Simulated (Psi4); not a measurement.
# B3LYP/def2-SVPD run of C2H4O (SMILES CC=O)

Aim: the vertical ionisation energy of C2H4O at B3LYP/def2-SVPD, from 2 runs. 

The calculation is run with Psi4 1.11.

2 further runs of the same task are left out: 2 set aside as unsound or not needed.

**What was measured.**

From NIST CCCBDB, for the gas: dipole moment 2.69 D.

The runs below are set against these values where they give the same quantity.

## (1) The structure to begin with

C2H4O: 7 atoms, total charge 0, spin state singlet. As SMILES, `CC=O`. The shape is that of a PBE0-D4/def2-TZVP optimisation.

Bond lengths: C1–C2 1.494 Å, C2–O3 1.200 Å, C1–H4 1.095 Å, C1–H5 1.089 Å, C1–H6 1.095 Å, C2–H7 1.113 Å. Angles: C1–C2–O3 124.8°, C1–C2–H7 115.0°, O3–C2–H7 120.2°, C2–C1–H4 109.4°, C2–C1–H5 110.9°, C2–C1–H6 109.4°, H4–C1–H5 110.2°, H4–C1–H6 106.5°, H5–C1–H6 110.2°.

## (2) Energy and forces at B3LYP/def2-SVPD

c2h4o.xyz

```xyz
7
C2H4O
C     -0.499870     0.318980    -0.256180
C      0.667960    -0.423170     0.307880
O      1.559240    -0.892950    -0.343730
H     -1.426940    -0.181110     0.041630
H     -0.436060     0.378160    -1.341720
H     -0.535360     1.324010     0.176110
H      0.671030    -0.523920     1.416030
```

c2h4o.py

```python
import psi4

psi4.set_memory('2200 MB')
psi4.set_num_threads(1)
psi4.core.set_output_file('psi4.out', False)

with open('c2h4o.xyz') as f:
    atoms = ''.join(f.readlines()[2:])
geom = psi4.geometry('0 1\n' + atoms + 'symmetry c1')

psi4.set_options({
    'puream': True,
    'e_convergence': 1e-09,
    'd_convergence': 1e-08,
    'scf_type': 'pk',
    'dft_radial_points': 99,
    'dft_spherical_points': 590,
})

e_tot, wfn = psi4.gradient('b3lyp/def2-SVPD', molecule=geom, return_wfn=True)
print('gradient / Eh bohr^-1')
print(e_tot.np.round(6))
print(f'energy = {wfn.energy():.10f} Eh')
for k, v in sorted(psi4.core.scalar_variables().items()):
    print(f'{k:45s} {v:18.10f}')
```

Command:

```console
python c2h4o.py
```

psi4.out:

```text
[...]
  Running in c1 symmetry.
[...]
  Nuclear repulsion =   69.998184062907569
[...]
  Multiplicity = 1
[...]
  Nalpha       = 12
  Nbeta        = 12
[...]
    Number of basis functions: 95
[...]
   @RKS iter   1:  -153.47874699945007   -2.44713e-01   7.66727e-03 ADIIS/DIIS
[...]
   @RKS iter  11:  -153.72991894737274   -4.20641e-12   3.17604e-09 DIIS
[...]
    Orbital Energies [Eh]
    ---------------------
    Doubly Occupied:
       1A    -19.150602     2A    -10.288387     3A    -10.204795
       4A     -1.053710     5A     -0.758766     6A     -0.584198
       7A     -0.490745     8A     -0.457429     9A     -0.449904
      10A     -0.409147    11A     -0.380072    12A     -0.270465
[...]
  @RKS Final Energy:  -153.72991894737274
   => Energetics <=
    Nuclear Repulsion Energy =             69.9981840629075691
    One-Electron Energy =                -346.3263751748398249
    Two-Electron Energy =                 139.4800769576017387
    DFT Exchange-Correlation Energy =     -16.8818047930422139
    Empirical Dispersion Energy =           0.0000000000000000
    VV10 Nonlocal Energy =                  0.0000000000000000
    Total Energy =                       -153.7299189473727381
[...]
 Multipole Moments:
 ------------------------------------------------------------------------------------
     Multipole            Electronic (a.u.)      Nuclear  (a.u.)        Total (a.u.)
 ------------------------------------------------------------------------------------
 L = 1.  Multiply by 2.5417464519 to convert [e a0] to [Debye]
 Dipole X            :          2.8359559           -3.7623327           -0.9263769
 Dipole Y            :         -1.6601354            2.1694872            0.5093518
 Dipole Z            :         -0.2217448            0.6630046            0.4412598
 Magnitude           :                                                    1.1455669
[...]
  -Total Gradient:
     Atom            X                  Y                   Z
    ------   -----------------  -----------------  -----------------
       1        0.000245593519    -0.000188938761     0.000542550212
       2        0.006167801524    -0.003248189641    -0.004542170872
       3       -0.010607962367     0.005650024006     0.007102217559
       4        0.004365031620     0.002174458302    -0.001432956761
       5       -0.000202109401    -0.000331064310     0.005039019761
       6        0.000328126044    -0.004649246965    -0.002042612221
       7       -0.000295445732     0.000591938227    -0.004661501467
[...]
```

The script printed:

```text
gradient / Eh bohr^-1
[[ 0.000246 -0.000189  0.000543]
 [ 0.006168 -0.003248 -0.004542]
 [-0.010608  0.00565   0.007102]
 [ 0.004365  0.002174 -0.001433]
 [-0.000202 -0.000331  0.005039]
 [ 0.000328 -0.004649 -0.002043]
 [-0.000295  0.000592 -0.004662]]
energy = -153.7299189474 Eh
CURRENT ENERGY                                   -153.7299189474
CURRENT REFERENCE ENERGY                         -153.7299189474
DD SOLVATION ENERGY                                 0.0000000000
DFT FUNCTIONAL TOTAL ENERGY                      -153.7299189474
DFT TOTAL ENERGY                                 -153.7299189474
DFT VV10 ENERGY                                     0.0000000000
DFT XC ENERGY                                     -16.8818047930
GRID ELECTRONS ALPHA                               11.9999997613
GRID ELECTRONS BETA                                11.9999997613
GRID ELECTRONS TOTAL                               23.9999995226
NUCLEAR REPULSION ENERGY                           69.9981840629
ONE-ELECTRON ENERGY                              -346.3263751748
PCM POLARIZATION ENERGY                             0.0000000000
PE ENERGY                                           0.0000000000
SCF ITERATION ENERGY                             -153.7299189474
SCF ITERATIONS                                     11.0000000000
SCF TOTAL ENERGY                                 -153.7299189474
TWO-ELECTRON ENERGY                               139.4800769576
XC GRID RADIAL POINTS                              99.0000000000
XC GRID SPHERICAL POINTS                          590.0000000000
XC GRID TOTAL POINTS                           391124.0000000000
```

Run time: 23 s. Hardware: 1 thread of AMD EPYC 7R43 (Zen 3), shared host; peak memory 0.9 GiB.

## (3) The doublet cation, same level

c2h4o.dat

```
memory 2200 mb

molecule {
  1 2
  C     -0.499870     0.318980    -0.256180
  C      0.667960    -0.423170     0.307880
  O      1.559240    -0.892950    -0.343730
  H     -1.426940    -0.181110     0.041630
  H     -0.436060     0.378160    -1.341720
  H     -0.535360     1.324010     0.176110
  H      0.671030    -0.523920     1.416030
  units angstrom
  symmetry c1
  no_reorient
  no_com
}

set {
  reference            uks
  puream               true
  e_convergence        1e-09
  d_convergence        1e-08
  scf_type             pk
  dft_radial_points    99
  dft_spherical_points 590
  maxiter              100
}

energy_value, wavefunction = gradient("b3lyp/def2-SVPD", return_wfn=True)
oeprop(wavefunction, "LOWDIN_CHARGES", "DIPOLE", "QUADRUPOLE")
print_variables()
```

Command:

```console
psi4 -i c2h4o.dat -o c2h4o.out -n 1
```

c2h4o.out (excerpt; [...] marks lines left out):

```text
[...]
  Running in c1 symmetry.
[...]
  Nuclear repulsion =   69.998184062907569
[...]
  Multiplicity = 2
[...]
  Nalpha       = 12
  Nbeta        = 11
[...]
    Number of basis functions: 95
[...]
   @UKS iter   1:  -153.23344727141614    5.86534e-04   5.14220e-03 ADIIS/DIIS
[...]
   @UKS iter  13:  -153.35326369829272   -1.01750e-11   9.06123e-09 DIIS
[...]
   @S^2 Observed:                7.568858956E-01
[...]
  @UKS Final Energy:  -153.35326369829272
   => Energetics <=
    Nuclear Repulsion Energy =             69.9981840629075691
    One-Electron Energy =                -338.8708406361425318
    Two-Electron Energy =                 132.1055241450179381
    DFT Exchange-Correlation Energy =     -16.5861312700756862
    Empirical Dispersion Energy =           0.0000000000000000
    VV10 Nonlocal Energy =                  0.0000000000000000
    Total Energy =                       -153.3532636982927215
[...]
  -Total Gradient:
     Atom            X                  Y                   Z
    ------   -----------------  -----------------  -----------------
       1        0.005172300358    -0.004448723648     0.015552183459
       2        0.004364226981    -0.002936284989     0.003935256689
       3       -0.000026440462     0.000426513379    -0.004598138767
       4        0.002978756828     0.006953733168    -0.005625809314
       5       -0.001608147546     0.000508863815     0.004962086892
       6       -0.004182465074    -0.005143800597    -0.006706772815
       7       -0.006696980460     0.004638544866    -0.007514177950
[...]
 Multipole Moments:
 ------------------------------------------------------------------------------------
     Multipole            Electronic (a.u.)      Nuclear  (a.u.)        Total (a.u.)
 ------------------------------------------------------------------------------------
[...]
```

Wall time 39 s (1 thread of AMD EPYC 7R43 (Zen 3), shared host); peak memory 0.9 GiB.

## (4) Results

Level: B3LYP/def2-SVPD.

```
                                          quantity          value
                       singlet C2H4O: total energy  -153.72992 Eh
                      singlet C2H4O: dipole moment         2.91 D
                        singlet C2H4O: HOMO energy       -7.36 eV
                        singlet C2H4O: LUMO energy       -1.08 eV
                      singlet C2H4O: HOMO–LUMO gap        6.28 eV
           singlet C2H4O: largest force on an atom     0.718 eV/Å
                      doublet cation: total energy  -153.35326 Eh
doublet cation: HOMO energy (highest over α and β)      -17.48 eV
 doublet cation: LUMO energy (lowest over α and β)      -13.17 eV
                              doublet cation: ⟨S²⟩          0.757
          doublet cation: largest force on an atom     0.873 eV/Å
vertical ionisation energy (to the doublet cation)      10.249 eV
```

**Reading.** Removing an electron at fixed nuclei costs 10.25 eV (989 kJ/mol). The largest force (singlet C2H4O) is 0.72 eV/Å: the shape isn't a stationary point for this species at this level. −ε(HOMO) before ionisation, 7.36 eV, is 2.89 eV below this ionisation energy. At B3LYP/def2-SVPD: Experiment gives 2.69 D for the dipole moment (NIST CCCBDB), so the computed value is 0.22 D (8 %) too high.
